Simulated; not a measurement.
We consider zinc-blende HgSe, described by r²SCAN+SOC (plane waves, PAW).

Numerical settings: plane-wave cutoff 560 eV, 10×10×10 k mesh, Fermi–Dirac smearing 0.01 eV, PAW data made under PBE.

Energies at three volumes about the minimum:

```tsv
V (Å³/atom)	E − E_lowest (meV/atom)
28.646	1.96
29.231	0.00
29.815	1.81
```

Problem. Fit a parabola by hand: where is the minimum, what lattice constant follows, and what is the bulk modulus?

Solution. Slopes: (0.00 − 1.96)/(29.231 − 28.646) = -3.350 and (1.81 − 0.00)/(29.815 − 29.231) = 3.099 meV/Å³. Curvature E″ = 2 × (3.099 − (-3.350))/(29.815 − 28.646) = 11.033 meV/Å⁶. From the middle of the first interval, the slope vanishes at V0 = 28.9385 − (-3.350)/11.033 = 29.242 Å³/atom. B = V0 E″ = 29.242 × 11.033 meV/Å³ × 0.1602 GPa per meV/Å³ = 51.7 GPa. With 8 atoms in the cube, a = (8 × 29.242)^(1/3) = 6.162 Å. The full Birch–Murnaghan fit to all volumes gives V0 = 29.231 Å³/atom and B0 = 51.5 GPa.

Measured, for comparison: bulk modulus 50 GPa (temperature not stated, not corrected to a static lattice, sources range from 48.5 to 51.6; as tabulated in Toher et al. (2017), arXiv:1611.05714); lattice constant a 6.085 Å (293 K, not corrected to a static lattice; as tabulated in Cardona et al. (2009), arXiv:0908.2634). Computed less measured: bulk modulus +3.0 % (inside the range of the sources held). A static lattice is as a rule a little smaller and stiffer than an uncorrected measurement, which can account for part of this in the bulk modulus.
